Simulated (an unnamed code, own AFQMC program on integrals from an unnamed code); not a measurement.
# SiNH2 (doublet): AFQMC on the coupled-cluster ladder at distance Si1–N2 = 1.919 Å, cc-pVDZ

Aim: compute SiNH2 (doublet) with auxiliary-field quantum Monte Carlo on the same integrals as coupled cluster, and set the energies side by side.

Program: unnamed code, Gaussian basis, and an in-house AFQMC program on its integrals; all values are calculated. Level of theory: cc-pVDZ, frozen cores. These are calculated values, not measurements.

The runs, in order: PBE (unrestricted); r2SCAN (unrestricted); PBE0 (unrestricted); B3LYP (unrestricted); wB97M-V (unrestricted); B2PLYP (unrestricted); CCSD(T) on UHF; CCSDT(Q) on UHF; Phaseless AFQMC, CISD trial on UHF; Phaseless AFQMC, single-determinant trial on UHF; Free-projection AFQMC, CISD trial on UHF.

### 1 The geometry

The geometry derives from a PBE0/def2-TZVP stationary point (not a proven minimum). One bond is set to the value named and the two fragments are kept rigid.

4 atoms, charge 0, spin multiplicity 2.

Atoms are counted from 1 here; the program's logs count them from 0.

Bond lengths: Si1–N2 1.919 Å, N2–H3 1.010 Å, N2–H4 1.010 Å. Angles: Si1–N2–H3 124.3°, Si1–N2–H4 124.3°, H3–N2–H4 111.4°.

### 2 PBE (unrestricted)

in.yaml

```yaml
crystal:
  periodic: [false, false, false]
  atoms:
    - {symbol: Si, position_ang: [0.000000, 0.000000, 0.723099]}
    - {symbol: N, position_ang: [0.000000, 0.000000, -1.195901]}
    - {symbol: H, position_ang: [0.000000, 0.834992, -1.764964]}
    - {symbol: H, position_ang: [0.000000, -0.834993, -1.764964]}
basis:
  gaussian: {orbitals: cc-pVDZ}
magnetization: {spin_polarized: true, initial_magnetization: 1}
hamiltonian: {xc: {name: PBE}}
output: {orbitals: {seedname: orbitals}}
```

Launch:

```console
> dft run in.yaml --threads 1 --pin off --events-out ev --progress --plain --max-ram 1382MiB
```

The program printed:

```text
Functional definition: PBE
  name "PBE"
  cite "Perdew, Burke & Ernzerhof, Phys. Rev. Lett. 77, 3865 (1996) doi:10.1103/PhysRevLett.77.3865"
  parent pbe
  parameter kappa = 0.804
  parameter beta = 0.06672455060314922
  exchange = pbe_x(kappa = kappa, mu = beta*pi^2/3)
  correlation = pbe_c(beta = beta)
552 factors; their error is unknown
mean field evaluation 1: about -9384.3490 eV, gradient 4.4e1 eV
mean field evaluation 2: about -9318.8630 eV, gradient 9.7e1 eV
mean field evaluation 4: about -9392.1637 eV, gradient 8.5e0 eV
mean field evaluation 8: about -9392.7497 eV, gradient 9.7e-2 eV
mean field evaluation 16: about -9392.7498 eV, gradient 3.6e-5 eV
mean field evaluation 32: about -9392.1332 eV, gradient 4.4e0 eV
mean field -9392.74976183 eV, -345.1771871129 hartree, gradient 3.6e-5 eV, S^2 0.757315; 5 other end points of the search recorded, 0 dependent functions left out
reference -9392.74979030 eV, -345.1771881591 hartree; 12, 11 occupied and 30, 31 virtual orbitals, 552 factors
Total energy: -9392.74979030 eV, -345.1771881591 hartree
```

Run time: 0.84 s. Hardware: 1 thread of Intel Xeon 6975P-C (Granite Rapids), shared host.

From the report: ⟨S²⟩ of the determinant 0.757 (pure doublet: 0.75).

### 3 r2SCAN (unrestricted)

Changes to in.yaml since step 2:

```diff
@@ -10,3 +10,2 @@
 magnetization: {spin_polarized: true, initial_magnetization: 1}
-hamiltonian: {xc: {name: PBE}}
-output: {orbitals: {seedname: orbitals}}
+hamiltonian: {xc: {name: r2SCAN}}
```

Same command.

The program printed:

```text
Functional definition: r2SCAN
  name "r2SCAN"
  cite "Furness, Kaplan, Ning, Perdew & Sun, J. Phys. Chem. Lett. 11, 8208 (2020) doi:10.1021/acs.jpclett.0c02405"
  cite "Furness, Kaplan, Ning, Perdew & Sun, J. Phys. Chem. Lett. 11, 9248 (2020) doi:10.1021/acs.jpclett.0c03077"
  parent r2scan
  parameter k0 = 0.174
  parameter k1 = 0.065
  parameter a1 = 4.9479
  exchange = r2scan_x(k0 = k0, k1 = k1, a1 = a1)
  correlation = r2scan_c
552 factors; their error is unknown
mean field evaluation 1: about -9389.8940 eV, gradient 4.0e1 eV
mean field evaluation 2: about -9338.2897 eV, gradient 8.8e1 eV
mean field evaluation 4: about -9396.7591 eV, gradient 4.7e0 eV
mean field evaluation 8: about -9396.9497 eV, gradient 2.3e-2 eV
mean field evaluation 16: about -9396.9354 eV, gradient 1.0e-4 eV
mean field evaluation 32: about -9395.7527 eV, gradient 5.3e0 eV
mean field -9396.93540799 eV, -345.3310067719 hartree, gradient 2.9e-5 eV, S^2 0.759967; 4 other end points of the search recorded, 0 dependent functions left out
reference -9396.93541681 eV, -345.3310070963 hartree; 12, 11 occupied and 30, 31 virtual orbitals, 552 factors
Total energy: -9396.93541681 eV, -345.3310070963 hartree
```

It took 2 s on 1 thread of Intel Xeon 6975P-C (Granite Rapids), shared host.

From the report: ⟨S²⟩ of the determinant 0.760 (pure doublet: 0.75).

### 4 PBE0 (unrestricted)

Changes to in.yaml since step 3:

```diff
@@ -10,2 +10,3 @@
 magnetization: {spin_polarized: true, initial_magnetization: 1}
-hamiltonian: {xc: {name: r2SCAN}}
+hamiltonian: {xc: {name: PBE0}}
+output: {orbitals: {seedname: orbitals}}
```

The command is unchanged.

The program printed:

```text
Functional definition: PBE0
  name "PBE0"
  cite "Adamo & Barone, J. Chem. Phys. 110, 6158 (1999) doi:10.1063/1.478522"
  cite "Perdew, Burke & Ernzerhof, Phys. Rev. Lett. 77, 3865 (1996) doi:10.1103/PhysRevLett.77.3865"
  parent pbe
  parameter a = 0.25
  parameter kappa = 0.804
  parameter beta = 0.06672455060314922
  exchange = (1 - a)*pbe_x(kappa = kappa, mu = beta*pi^2/3) + a*exact_x
  correlation = pbe_c(beta = beta)
409 factors; integrals over basis functions are off by at most 1.1e-3 eV
mean field evaluation 1: about -9387.7008 eV, gradient 3.6e1 eV
mean field evaluation 2: about -9354.6947 eV, gradient 7.7e1 eV
mean field evaluation 4: about -9393.3723 eV, gradient 1.6e0 eV
mean field evaluation 8: about -9393.4710 eV, gradient 1.3e-1 eV
mean field evaluation 16: about -9393.4714 eV, gradient 3.8e-4 eV
mean field -9393.47136092 eV, -345.2037053901 hartree, gradient 1.2e-5 eV, S^2 0.759204; 1 other end points of the search recorded, 0 dependent functions left out
reference -9393.47138190 eV, -345.2037061613 hartree; 12, 11 occupied and 30, 31 virtual orbitals, 409 factors
Total energy: -9393.47138190 eV, -345.2037061613 hartree
```

It took 0.72 s on 1 thread of Intel Xeon 6975P-C (Granite Rapids), shared host.

From the report: ⟨S²⟩ of the determinant 0.759 (pure doublet: 0.75).

### 5 B3LYP (unrestricted)

Changes to in.yaml since step 4:

```diff
@@ -10,3 +10,2 @@
 magnetization: {spin_polarized: true, initial_magnetization: 1}
-hamiltonian: {xc: {name: PBE0}}
-output: {orbitals: {seedname: orbitals}}
+hamiltonian: {xc: {name: B3LYP}}
```

Launched as before.

The program printed:

```text
Functional definition: B3LYP
  name "B3LYP"
  cite "Stephens, Devlin, Chabalowski & Frisch, J. Phys. Chem. 98, 11623 (1994) doi:10.1021/j100096a001"
  cite "Becke, Phys. Rev. A 38, 3098 (1988) doi:10.1103/PhysRevA.38.3098"
  cite "Lee, Yang & Parr, Phys. Rev. B 37, 785 (1988) doi:10.1103/PhysRevB.37.785"
  cite "Vosko, Wilk & Nusair, Can. J. Phys. 58, 1200 (1980) doi:10.1139/p80-159"
  parameter a0 = 0.2
  parameter ax = 0.72
  parameter ac = 0.81
  exchange = (1 - a0 - ax)*slater_x + ax*b88_x + a0*exact_x
  correlation = (1 - ac)*vwn_rpa_c + ac*lyp_c
409 factors; integrals over basis functions are off by at most 1.1e-3 eV
mean field evaluation 1: about -9392.2948 eV, gradient 4.0e1 eV
mean field evaluation 2: about -9349.9802 eV, gradient 8.4e1 eV
mean field evaluation 4: about -9399.0231 eV, gradient 2.3e0 eV
mean field evaluation 8: about -9399.1273 eV, gradient 1.4e-1 eV
mean field evaluation 16: about -9399.1275 eV, gradient 3.8e-5 eV
mean field -9399.12750440 eV, -345.4115648293 hartree, gradient 4.0e-5 eV, S^2 0.755836; 1 other end points of the search recorded, 0 dependent functions left out
reference -9399.12769263 eV, -345.4115717465 hartree; 12, 11 occupied and 30, 31 virtual orbitals, 409 factors
Total energy: -9399.12769263 eV, -345.4115717465 hartree
```

Run time: 0.78 s. Hardware: 1 thread of Intel Xeon 6975P-C (Granite Rapids), shared host.

From the report: ⟨S²⟩ of the determinant 0.756 (pure doublet: 0.75).

### 6 wB97M-V (unrestricted)

Changes to in.yaml since step 5:

```diff
@@ -10,2 +10,3 @@
 magnetization: {spin_polarized: true, initial_magnetization: 1}
-hamiltonian: {xc: {name: B3LYP}}
+hamiltonian: {xc: {name: wB97M-V}}
+output: {orbitals: {seedname: orbitals}}
```

The command is unchanged.

The program printed:

```text
Functional definition: wB97M-V
  name "wB97M-V"
  cite "Mardirossian & Head-Gordon, J. Chem. Phys. 144, 214110 (2016) doi:10.1063/1.4952647"
  cite "Becke, J. Chem. Phys. 107, 8554 (1997) doi:10.1063/1.475007"
  cite "Vydrov & Van Voorhis, J. Chem. Phys. 133, 244103 (2010) doi:10.1063/1.3521275"
  # Of w^i u^j: cxij and so on, Table III.
  parameter omega = 0.3/bohr
  parameter cx = 0.15
  parameter cx01 = 1.007
  parameter cx10 = 0.259
  parameter css00 = 0.443
  parameter css04 = -1.437
  parameter css10 = -4.535
  parameter css20 = -3.390
  parameter css43 = 4.278
  parameter cos00 = 1.000
  parameter cos10 = 1.358
  parameter cos20 = 2.924
  parameter cos21 = -8.812
  parameter cos60 = -1.390
  parameter cos61 = 9.142
  parameter b = 6.0
  parameter c = 0.01
  gx(w, u) = 1 - cx + cx01*u + cx10*w
  gss(w, u) = css00 + css04*u^4 + css10*w + css20*w^2 + css43*w^4*u^3
  gos(w, u) = cos00 + cos10*w + (cos20 + cos21*u)*w^2 + (cos60 + cos61*u)*w^6
  exchange = spin_sum(e_x_unif_sr(omega)*gx(b97_w, b97_u_x)) + cx*exact_x_sr(omega) + exact_x_lr(omega)
  correlation = spin_sum(e_c_pw_mod_same_spin*gss(b97_w, b97_u_same))
      + integral(e_c_pw_mod_opposite_spin*gos(b97_w_opposite, b97_u_opposite)) + vv10(b, c)
409 factors; integrals over basis functions are off by at most 1.1e-3 eV
133 factors; integrals over basis functions are off by at most 9.4e-6 eV
mean field evaluation 1: about -9393.3050 eV, gradient 3.0e1 eV
mean field evaluation 2: about -9389.7121 eV, gradient 4.1e1 eV
mean field evaluation 4: about -9397.3193 eV, gradient 4.5e-1 eV
mean field evaluation 8: about -9397.3699 eV, gradient 6.8e-2 eV
mean field evaluation 16: about -9397.3702 eV, gradient 5.4e-4 eV
mean field -9397.37017687 eV, -345.3469842336 hartree, gradient 2.0e-5 eV, S^2 0.753282; 1 other end points of the search recorded, 0 dependent functions left out
reference -9397.37020637 eV, -345.3469853178 hartree; 12, 11 occupied and 30, 31 virtual orbitals, 409 factors
Total energy: -9397.37020637 eV, -345.3469853178 hartree
```

Run time: 2.3 s. Hardware: 1 thread of Intel Xeon 6975P-C (Granite Rapids), shared host.

From the report: ⟨S²⟩ of the determinant 0.753 (pure doublet: 0.75).

### 7 B2PLYP (unrestricted)

Changes to in.yaml since step 6:

```diff
@@ -10,3 +10,3 @@
 magnetization: {spin_polarized: true, initial_magnetization: 1}
-hamiltonian: {xc: {name: wB97M-V}}
-output: {orbitals: {seedname: orbitals}}
+hamiltonian: {xc: {name: B2PLYP}}
+correlation: {electrons: outside_noble_gas}
```

Launched as before.

The program printed:

```text
Functional definition: B2PLYP
  name "B2PLYP"
  cite "Grimme, J. Chem. Phys. 124, 034108 (2006) doi:10.1063/1.2148954"
  cite "Becke, Phys. Rev. A 38, 3098 (1988) doi:10.1103/PhysRevA.38.3098"
  cite "Lee, Yang & Parr, Phys. Rev. B 37, 785 (1988) doi:10.1103/PhysRevB.37.785"
  parameter a = 0.53
  parameter c = 0.27
  exchange = (1 - a)*b88_x + a*exact_x
  correlation = (1 - c)*lyp_c + c*(mp2_os + mp2_ss)
409 factors; integrals over basis functions are off by at most 1.1e-3 eV
mean field evaluation 1: about -9387.3091 eV, gradient 3.1e1 eV
mean field evaluation 2: about -9387.3086 eV, gradient 3.1e1 eV
mean field evaluation 4: about -9391.3047 eV, gradient 3.7e0 eV
mean field evaluation 8: about -9391.3992 eV, gradient 8.8e-2 eV
mean field evaluation 16: about -9391.3996 eV, gradient 9.5e-5 eV
mean field evaluation 32: about -9391.3802 eV, gradient 8.6e-1 eV
mean field -9391.39960312 eV, -345.1275696952 hartree, gradient 3.5e-6 eV, S^2 0.760121; 4 other end points of the search recorded, 0 dependent functions left out
6 core orbitals not correlated: weight in the atoms' cores, before any rotation towards them, 1.000 or more for the frozen orbitals, at most 0.000 for the correlated occupied ones
reference -9391.39972142 eV, -345.1275740429 hartree; 6, 5 occupied and 30, 31 virtual orbitals, 409 factors
second order -8.32632911 eV of doubles, -0.00000000 eV of singles
Total energy: -9393.64783028 eV, -345.2101905197 hartree
```

Run time: 0.96 s. Hardware: 1 thread of Intel Xeon 6975P-C (Granite Rapids), shared host.

From the report: ⟨S²⟩ of the determinant 0.760 (pure doublet: 0.75).

### 8 CCSD(T) on UHF

Changes to in.yaml since step 7:

```diff
@@ -10,3 +10,2 @@
 magnetization: {spin_polarized: true, initial_magnetization: 1}
-hamiltonian: {xc: {name: B2PLYP}}
-correlation: {electrons: outside_noble_gas}
+correlation: {method: ccsd_t, electrons: outside_noble_gas, hamiltonian_folder: ham}
```

Same command.

The program printed:

```text
Functional definition: HF
  name "HF"
  cite "Fock, Z. Phys. 61, 126 (1930) doi:10.1007/BF01340294"
  parent pbe
  exchange = exact_x
  correlation = 0
409 factors; integrals over basis functions are off by at most 1.1e-3 eV
mean field evaluation 1: about -9372.1455 eV, gradient 2.1e1 eV
mean field evaluation 2: about -9372.1466 eV, gradient 2.1e1 eV
mean field evaluation 4: about -9374.3563 eV, gradient 1.8e0 eV
mean field evaluation 8: about -9374.4038 eV, gradient 2.0e-2 eV
mean field evaluation 16: about -9374.3935 eV, gradient 4.6e-1 eV
mean field evaluation 32: about -9371.7519 eV, gradient 1.4e-6 eV
mean field evaluation 64: about -9373.6540 eV, gradient 9.0e-3 eV
mean field evaluation 96: about -9373.6540 eV, gradient 2.4e-4 eV
mean field evaluation 128: about -9370.6206 eV, gradient 1.0e1 eV
mean field evaluation 160: about -9370.0547 eV, gradient 9.1e-2 eV
mean field evaluation 192: about -9371.7519 eV, gradient 7.3e-4 eV
mean field evaluation 224: about -9374.4023 eV, gradient 2.7e-1 eV
mean field evaluation 256: about -9371.7519 eV, gradient 1.4e-3 eV
mean field evaluation 288: about -9368.8841 eV, gradient 2.4e-2 eV
mean field evaluation 320: about -9373.6518 eV, gradient 3.0e-1 eV
mean field evaluation 352: about -9369.9737 eV, gradient 3.9e-1 eV
mean field evaluation 384: about -9372.9739 eV, gradient 4.9e0 eV
mean field evaluation 416: about -9368.2225 eV, gradient 9.4e0 eV
mean field evaluation 448: about -9370.1545 eV, gradient 8.6e-2 eV
mean field -9374.40380390 eV, -344.5029855942 hartree, gradient 1.8e-6 eV, S^2 0.772690; 12 other end points of the search recorded, 0 dependent functions left out
determinant -9374.40380390 eV, -344.5029855942 hartree, with singles and doubles -9381.68525805 eV, -344.7705740987 hartree
determinant -9373.65404199 eV, -344.4754323520 hartree, with singles and doubles -9380.81823659 eV, -344.7387116478 hartree
determinant -9371.75185748 eV, -344.4055283609 hartree, with singles and doubles -9377.95420220 eV, -344.6334603251 hartree
6 core orbitals not correlated: weight in the atoms' cores, before any rotation towards them, 1.000 or more for the frozen orbitals, at most 0.000 for the correlated occupied ones
reference -9374.40380390 eV, -344.5029855942 hartree; 6, 5 occupied and 30, 31 virtual orbitals, 409 factors
second order -6.57149781 eV of doubles, -0.00000000 eV of singles
cycle   1  -7.28105155 eV  change    4.0e-4 eV  update   1.4e-3
cycle   2  -7.28146662 eV  change   -4.2e-4 eV  update   8.4e-4
cycle   3  -7.28099530 eV  change    4.7e-4 eV  update   4.9e-4
cycle   4  -7.28111515 eV  change   -1.2e-4 eV  update   1.5e-4
cycle   5  -7.28131265 eV  change   -2.0e-4 eV  update   5.9e-5
cycle   6  -7.28140031 eV  change   -8.8e-5 eV  update   1.4e-5
cycle   7  -7.28139652 eV  change    3.8e-6 eV  update   6.8e-6
perturbative correction -0.24184038 eV, -0.0088874700 hartree
Total energy: -9381.92704080 eV, -344.7794594508 hartree
```

Run time: 1.7 s. Hardware: 1 thread of Intel Xeon 6975P-C (Granite Rapids), shared host.

From the report: ⟨S²⟩ of the determinant 0.773 (pure doublet: 0.75); correlation -7.5232 eV; T1 0.026; largest double amplitude 0.08.

This run also writes the integrals to the folder ham.

### 9 CCSDT(Q) on UHF

Changes to in.yaml since step 8:

```diff
@@ -10,2 +10,2 @@
 magnetization: {spin_polarized: true, initial_magnetization: 1}
-correlation: {method: ccsd_t, electrons: outside_noble_gas, hamiltonian_folder: ham}
+correlation: {method: ccsdt_q, electrons: outside_noble_gas}
```

The command is unchanged.

The program printed:

```text
Functional definition: HF
  name "HF"
  cite "Fock, Z. Phys. 61, 126 (1930) doi:10.1007/BF01340294"
  parent pbe
  exchange = exact_x
  correlation = 0
800 factors; integrals over basis functions are off by at most 1.6e-7 eV
mean field evaluation 1: about -9372.1454 eV, gradient 2.1e1 eV
mean field evaluation 2: about -9372.1466 eV, gradient 2.1e1 eV
mean field evaluation 4: about -9374.3564 eV, gradient 1.8e0 eV
mean field evaluation 8: about -9374.4038 eV, gradient 2.0e-2 eV
mean field evaluation 16: about -9374.3935 eV, gradient 4.6e-1 eV
mean field evaluation 32: about -9371.7519 eV, gradient 1.4e-6 eV
mean field evaluation 64: about -9373.6541 eV, gradient 9.2e-3 eV
mean field evaluation 96: about -9373.6541 eV, gradient 2.4e-4 eV
mean field evaluation 128: about -9370.6206 eV, gradient 1.0e1 eV
mean field evaluation 160: about -9370.0547 eV, gradient 9.2e-2 eV
mean field evaluation 192: about -9371.7519 eV, gradient 7.2e-4 eV
mean field evaluation 224: about -9374.4024 eV, gradient 2.7e-1 eV
mean field evaluation 256: about -9371.7519 eV, gradient 1.3e-3 eV
mean field evaluation 288: about -9368.8842 eV, gradient 2.4e-2 eV
mean field evaluation 320: about -9373.6519 eV, gradient 3.0e-1 eV
mean field evaluation 352: about -9369.9638 eV, gradient 3.9e-1 eV
mean field evaluation 384: about -9372.0146 eV, gradient 1.1e1 eV
mean field evaluation 416: about -9372.6894 eV, gradient 3.2e0 eV
mean field evaluation 448: about -9370.1603 eV, gradient 8.3e-1 eV
mean field -9374.40384208 eV, -344.5029869972 hartree, gradient 1.9e-6 eV, S^2 0.772690; 12 other end points of the search recorded, 0 dependent functions left out
determinant -9374.40384208 eV, -344.5029869972 hartree, with singles and doubles -9381.68529290 eV, -344.7705753796 hartree
determinant -9373.65409570 eV, -344.4754343261 hartree, with singles and doubles -9380.81828543 eV, -344.7387134426 hartree
determinant -9371.75191056 eV, -344.4055303115 hartree, with singles and doubles -9377.95425271 eV, -344.6334621813 hartree
6 core orbitals not correlated: weight in the atoms' cores, before any rotation towards them, 1.000 or more for the frozen orbitals, at most 0.000 for the correlated occupied ones
reference -9374.40384208 eV, -344.5029869972 hartree; 6, 5 occupied and 30, 31 virtual orbitals, 800 factors
second order -6.57151537 eV of doubles, -0.00000000 eV of singles
cycle   1  -6.91849240 eV  change   -3.5e-1 eV  update   1.0e-1
cycle   2  -7.27011182 eV  change   -3.5e-1 eV  update   5.4e-2
cycle   3  -7.55724031 eV  change   -2.9e-1 eV  update   3.4e-2
cycle   4  -7.54816463 eV  change    9.1e-3 eV  update   1.3e-2
cycle   5  -7.53884712 eV  change    9.3e-3 eV  update   8.6e-3
cycle   6  -7.54640904 eV  change   -7.6e-3 eV  update   3.8e-3
cycle   7  -7.54912814 eV  change   -2.7e-3 eV  update   2.1e-3
cycle   8  -7.54823426 eV  change    8.9e-4 eV  update   1.1e-3
cycle   9  -7.54856708 eV  change   -3.3e-4 eV  update   7.1e-4
cycle  10  -7.54886779 eV  change   -3.0e-4 eV  update   4.2e-4
cycle  11  -7.54875354 eV  change    1.1e-4 eV  update   2.3e-4
cycle  12  -7.54894255 eV  change   -1.9e-4 eV  update   9.8e-5
cycle  13  -7.54897778 eV  change   -3.5e-5 eV  update   4.0e-5
cycle  14  -7.54900577 eV  change   -2.8e-5 eV  update   1.9e-5
cycle  15  -7.54901069 eV  change   -4.9e-6 eV  update   9.1e-6
cycle  16  -7.54901852 eV  change   -7.8e-6 eV  update   5.5e-6
cycle  17  -7.54901789 eV  change    6.3e-7 eV  update   3.1e-6
cycle  18  -7.54901578 eV  change    2.1e-6 eV  update   1.5e-6
cycle  19  -7.54901506 eV  change    7.2e-7 eV  update   8.6e-7
perturbative correction -0.02579777 eV, -0.0009480504 hartree
Total energy: -9381.97865491 eV, -344.7813562342 hartree
```

Wall time 11 s (1 thread of Intel Xeon 6975P-C (Granite Rapids), shared host); peak memory 0.29 GiB.

From the report: ⟨S²⟩ of the determinant 0.773 (pure doublet: 0.75); correlation -7.5748 eV; T1 0.029; largest double amplitude 0.09.

[end of part 1 of 2]
